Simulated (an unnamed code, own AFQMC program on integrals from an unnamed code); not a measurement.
# CH3N (triplet): quantum Monte Carlo beside coupled cluster as a free ligand, def2-SVP

How near does AFQMC come to the top of the ladder for CH3N (triplet)?

The runs use the unnamed code, Gaussian basis, and an in-house AFQMC program on its integrals; all values are calculated; def2-SVP, frozen cores.

To be run: PBE (unrestricted); r2SCAN (unrestricted); PBE0 (unrestricted); B3LYP (unrestricted); CCSD(T) on UHF; wB97M-V (unrestricted); B2PLYP (unrestricted); CCSDT(Q) on UHF; Phaseless AFQMC, CISD trial on UHF; Phaseless AFQMC, single-determinant trial on UHF; Free-projection AFQMC, CISD trial on UHF.

### 1 The geometry

The geometry is a PBE0/def2-SVP stationary point (not a proven minimum).

5 atoms, charge 0, spin multiplicity 3.

Atoms are counted from 1 here; the program's logs count them from 0.

Bond lengths: C1–N2 1.403 Å, C1–H3 1.109 Å, C1–H4 1.109 Å, C1–H5 1.109 Å. Angles: N2–C1–H3 111.3°, N2–C1–H4 111.3°, N2–C1–H5 111.3°, H3–C1–H4 107.6°, H3–C1–H5 107.6°, H4–C1–H5 107.6°.

### 2 PBE (unrestricted)

Input file in.yaml:

```yaml
crystal:
  periodic: [false, false, false]
  atoms:
    - {symbol: C, position_ang: [1.374838, 0.244203, 0.514890]}
    - {symbol: N, position_ang: [0.690466, -0.548893, -0.418711]}
    - {symbol: H, position_ang: [1.001892, 0.066605, 1.544379]}
    - {symbol: H, position_ang: [1.249654, 1.324119, 0.294479]}
    - {symbol: H, position_ang: [2.462149, 0.024665, 0.509562]}
basis:
  gaussian: {orbitals: def2-SVP}
magnetization: {spin_polarized: true, initial_magnetization: 2}
hamiltonian: {xc: {name: PBE}}
output: {orbitals: {seedname: orbitals}}
```

Command:

```bash
dft run in.yaml --threads 1 --pin off --events-out ev --progress --plain --max-ram 5632MiB --backend cpu
```

Log:

```text
Functional definition: PBE
  name "PBE"
  cite "Perdew, Burke & Ernzerhof, Phys. Rev. Lett. 77, 3865 (1996) doi:10.1103/PhysRevLett.77.3865"
  parent pbe
  parameter kappa = 0.804
  parameter beta = 0.06672455060314922
  exchange = pbe_x(kappa = kappa, mu = beta*pi^2/3)
  correlation = pbe_c(beta = beta)
504 factors; their error is unknown
mean field evaluation 1: about -2563.7592 eV, gradient 2.7e1 eV
mean field evaluation 2: about -2561.5754 eV, gradient 3.3e1 eV
mean field evaluation 4: about -2567.3797 eV, gradient 1.3e0 eV
mean field evaluation 8: about -2567.3619 eV, gradient 2.4e-2 eV
mean field -2567.36189132 eV, -94.3488092855 hartree, gradient 2.7e-5 eV, S^2 2.005260; 0 other end points of the search recorded, 0 dependent functions left out
reference -2567.36191221 eV, -94.3488100534 hartree; 9, 7 occupied and 34, 36 virtual orbitals, 504 factors
Total energy: -2567.36191221 eV, -94.3488100534 hartree
```

Wall time 0.51 s (1 thread of AMD EPYC 7R13 (Zen 3), shared host); peak memory 1.7 GiB.

From the report: ⟨S²⟩ of the determinant 2.005 (pure triplet: 2.00).

### 3 r2SCAN (unrestricted)

in.yaml: that of step 2 with these lines changed.

```diff
@@ -11,3 +11,2 @@
 magnetization: {spin_polarized: true, initial_magnetization: 2}
-hamiltonian: {xc: {name: PBE}}
-output: {orbitals: {seedname: orbitals}}
+hamiltonian: {xc: {name: r2SCAN}}
```

The command is unchanged.

Log:

```text
Functional definition: r2SCAN
  name "r2SCAN"
  cite "Furness, Kaplan, Ning, Perdew & Sun, J. Phys. Chem. Lett. 11, 8208 (2020) doi:10.1021/acs.jpclett.0c02405"
  cite "Furness, Kaplan, Ning, Perdew & Sun, J. Phys. Chem. Lett. 11, 9248 (2020) doi:10.1021/acs.jpclett.0c03077"
  parent r2scan
  parameter k0 = 0.174
  parameter k1 = 0.065
  parameter a1 = 4.9479
  exchange = r2scan_x(k0 = k0, k1 = k1, a1 = a1)
  correlation = r2scan_c
504 factors; their error is unknown
mean field evaluation 1: about -2566.4951 eV, gradient 2.3e1 eV
mean field evaluation 2: about -2566.0933 eV, gradient 2.5e1 eV
mean field evaluation 4: about -2569.3183 eV, gradient 1.1e0 eV
mean field evaluation 8: about -2569.2995 eV, gradient 2.3e-2 eV
mean field -2569.29947957 eV, -94.4200143404 hartree, gradient 1.5e-5 eV, S^2 2.010878; 0 other end points of the search recorded, 0 dependent functions left out
reference -2569.29948618 eV, -94.4200145835 hartree; 9, 7 occupied and 34, 36 virtual orbitals, 504 factors
Total energy: -2569.29948618 eV, -94.4200145835 hartree
```

Wall time 1.1 s (1 thread of AMD EPYC 7R13 (Zen 3), shared host); peak memory 1.7 GiB.

From the report: ⟨S²⟩ of the determinant 2.011 (pure triplet: 2.00).

### 4 PBE0 (unrestricted)

in.yaml: that of step 3 with these lines changed.

```diff
@@ -11,2 +11,3 @@
 magnetization: {spin_polarized: true, initial_magnetization: 2}
-hamiltonian: {xc: {name: r2SCAN}}
+hamiltonian: {xc: {name: PBE0}}
+output: {orbitals: {seedname: orbitals}}
```

Same command.

Log:

```text
Functional definition: PBE0
  name "PBE0"
  cite "Adamo & Barone, J. Chem. Phys. 110, 6158 (1999) doi:10.1063/1.478522"
  cite "Perdew, Burke & Ernzerhof, Phys. Rev. Lett. 77, 3865 (1996) doi:10.1103/PhysRevLett.77.3865"
  parent pbe
  parameter a = 0.25
  parameter kappa = 0.804
  parameter beta = 0.06672455060314922
  exchange = (1 - a)*pbe_x(kappa = kappa, mu = beta*pi^2/3) + a*exact_x
  correlation = pbe_c(beta = beta)
447 factors; integrals over basis functions are off by at most 1.1e-3 eV
mean field evaluation 1: about -2565.6903 eV, gradient 2.0e1 eV
mean field evaluation 2: about -2566.1196 eV, gradient 1.8e1 eV
mean field evaluation 4: about -2567.7564 eV, gradient 7.8e-1 eV
mean field evaluation 8: about -2567.7592 eV, gradient 9.0e-3 eV
mean field -2567.75922658 eV, -94.3634110872 hartree, gradient 6.3e-5 eV, S^2 2.007797; 0 other end points of the search recorded, 0 dependent functions left out
reference -2567.75924321 eV, -94.3634116983 hartree; 9, 7 occupied and 34, 36 virtual orbitals, 447 factors
Total energy: -2567.75924321 eV, -94.3634116983 hartree
```

It took 0.57 s on 1 thread of AMD EPYC 7R13 (Zen 3), shared host; peak memory 1.7 GiB.

From the report: ⟨S²⟩ of the determinant 2.008 (pure triplet: 2.00).

### 5 B3LYP (unrestricted)

in.yaml: that of step 4 with these lines changed.

```diff
@@ -11,3 +11,2 @@
 magnetization: {spin_polarized: true, initial_magnetization: 2}
-hamiltonian: {xc: {name: PBE0}}
-output: {orbitals: {seedname: orbitals}}
+hamiltonian: {xc: {name: B3LYP}}
```

Same command.

Log, shortened:

```text
Functional definition: B3LYP
  name "B3LYP"
  cite "Stephens, Devlin, Chabalowski & Frisch, J. Phys. Chem. 98, 11623 (1994) doi:10.1021/j100096a001"
  cite "Becke, Phys. Rev. A 38, 3098 (1988) doi:10.1103/PhysRevA.38.3098"
  cite "Lee, Yang & Parr, Phys. Rev. B 37, 785 (1988) doi:10.1103/PhysRevB.37.785"
  cite "Vosko, Wilk & Nusair, Can. J. Phys. 58, 1200 (1980) doi:10.1139/p80-159"
[...]
447 factors; integrals over basis functions are off by at most 1.1e-3 eV
[...]
mean field -2570.85052065 eV, -94.4770140487 hartree, gradient 5.2e-5 eV, S^2 2.006882; 0 other end points of the search recorded, 0 dependent functions left out
reference -2570.85067547 eV, -94.4770197385 hartree; 9, 7 occupied and 34, 36 virtual orbitals, 447 factors
Total energy: -2570.85067547 eV, -94.4770197385 hartree
```

It took 0.57 s on 1 thread of AMD EPYC 7R13 (Zen 3), shared host; peak memory 1.7 GiB.

From the report: ⟨S²⟩ of the determinant 2.007 (pure triplet: 2.00).

### 6 CCSD(T) on UHF

in.yaml: that of step 5 with these lines changed.

```diff
@@ -11,2 +11,2 @@
 magnetization: {spin_polarized: true, initial_magnetization: 2}
-hamiltonian: {xc: {name: B3LYP}}
+correlation: {method: ccsd_t, electrons: outside_noble_gas, hamiltonian_folder: ham}
```

Command:

```bash
dft run in.yaml --threads 1 --pin off --events-out ev --progress --plain --max-ram 16896MiB --backend cuda --devices 0, --max-vram 18GiB
```

Log, shortened:

```text
Functional definition: HF
  name "HF"
  cite "Fock, Z. Phys. 61, 126 (1930) doi:10.1007/BF01340294"
  parent pbe
[...]
447 factors; integrals over basis functions are off by at most 1.1e-3 eV
[...]
mean field -2555.94085732 eV, -93.9290940276 hartree, gradient 2.4e-6 eV, S^2 2.020319; 0 other end points of the search recorded, 0 dependent functions left out
2 core orbitals not correlated: weight in the atoms' cores, before any rotation towards them, 1.000 or more for the frozen orbitals, at most 0.000 for the correlated occupied ones
reference -2555.94085732 eV, -93.9290940276 hartree; 7, 5 occupied and 34, 36 virtual orbitals, 447 factors
second order -6.60867458 eV of doubles, -0.00000000 eV of singles
cycle   1  -7.26080936 eV  change   -6.5e-1 eV  update   5.7e-2
[...]
cycle  10  -7.53204568 eV  change   -4.7e-6 eV  update   6.1e-6
perturbative correction -0.17390082 eV, -0.0063907371 hartree
Total energy: -2563.64680382 eV, -94.2122823381 hartree
```

Run time: 4 s. Hardware: 1 × NVIDIA H100 80GB HBM3 with 1 thread of AMD EPYC 7R13 (Zen 3), shared host; peak host memory 1.7 GiB.

From the report: ⟨S²⟩ of the determinant 2.020 (pure triplet: 2.00); correlation -7.7059 eV; T1 0.014; largest double amplitude 0.03.

This run also writes the integrals to the folder ham.

### 7 wB97M-V (unrestricted)

in.yaml: that of step 6 with these lines changed.

```diff
@@ -11,2 +11,3 @@
 magnetization: {spin_polarized: true, initial_magnetization: 2}
-correlation: {method: ccsd_t, electrons: outside_noble_gas, hamiltonian_folder: ham}
+hamiltonian: {xc: {name: wB97M-V}}
+output: {orbitals: {seedname: orbitals}}
```

Command:

```bash
dft run in.yaml --threads 1 --pin off --events-out ev --progress --plain --max-ram 5632MiB --backend cpu
```

Log, shortened:

```text
Functional definition: wB97M-V
  name "wB97M-V"
  cite "Mardirossian & Head-Gordon, J. Chem. Phys. 144, 214110 (2016) doi:10.1063/1.4952647"
  cite "Becke, J. Chem. Phys. 107, 8554 (1997) doi:10.1063/1.475007"
  cite "Vydrov & Van Voorhis, J. Chem. Phys. 133, 244103 (2010) doi:10.1063/1.3521275"
  # Of w^i u^j: cxij and so on, Table III.
[...]
  gx(w, u) = 1 - cx + cx01*u + cx10*w
  gss(w, u) = css00 + css04*u^4 + css10*w + css20*w^2 + css43*w^4*u^3
  gos(w, u) = cos00 + cos10*w + (cos20 + cos21*u)*w^2 + (cos60 + cos61*u)*w^6
[...]
      + integral(e_c_pw_mod_opposite_spin*gos(b97_w_opposite, b97_u_opposite)) + vv10(b, c)
447 factors; integrals over basis functions are off by at most 1.1e-3 eV
120 factors; integrals over basis functions are off by at most 7.9e-6 eV
[...]
mean field -2569.36483098 eV, -94.4224159605 hartree, gradient 3.4e-5 eV, S^2 2.006512; 0 other end points of the search recorded, 0 dependent functions left out
reference -2569.36485531 eV, -94.4224168544 hartree; 9, 7 occupied and 34, 36 virtual orbitals, 447 factors
Total energy: -2569.36485531 eV, -94.4224168544 hartree
```

Run time: 1.8 s. Hardware: 1 thread of AMD EPYC 7R13 (Zen 3), shared host; peak memory 1.7 GiB.

From the report: ⟨S²⟩ of the determinant 2.007 (pure triplet: 2.00).

### 8 B2PLYP (unrestricted)

in.yaml: that of step 7 with these lines changed.

```diff
@@ -11,3 +11,3 @@
 magnetization: {spin_polarized: true, initial_magnetization: 2}
-hamiltonian: {xc: {name: wB97M-V}}
-output: {orbitals: {seedname: orbitals}}
+hamiltonian: {xc: {name: B2PLYP}}
+correlation: {electrons: outside_noble_gas}
```

Launched as before.

Log, shortened:

```text
Functional definition: B2PLYP
  name "B2PLYP"
  cite "Grimme, J. Chem. Phys. 124, 034108 (2006) doi:10.1063/1.2148954"
  cite "Becke, Phys. Rev. A 38, 3098 (1988) doi:10.1103/PhysRevA.38.3098"
  cite "Lee, Yang & Parr, Phys. Rev. B 37, 785 (1988) doi:10.1103/PhysRevB.37.785"
[...]
447 factors; integrals over basis functions are off by at most 1.1e-3 eV
[...]
mean field -2565.76801106 eV, -94.2902352666 hartree, gradient 9.0e-6 eV, S^2 2.011344; 0 other end points of the search recorded, 0 dependent functions left out
2 core orbitals not correlated: weight in the atoms' cores, before any rotation towards them, 1.000 or more for the frozen orbitals, at most 0.000 for the correlated occupied ones
reference -2565.76811326 eV, -94.2902390221 hartree; 7, 5 occupied and 34, 36 virtual orbitals, 447 factors
second order -8.10625459 eV of doubles, -0.00000000 eV of singles
Total energy: -2567.95680200 eV, -94.3706718497 hartree
```

It took 0.66 s on 1 thread of AMD EPYC 7R13 (Zen 3), shared host; peak memory 1.7 GiB.

From the report: ⟨S²⟩ of the determinant 2.011 (pure triplet: 2.00).

(Part 1 of 2 ends here.)
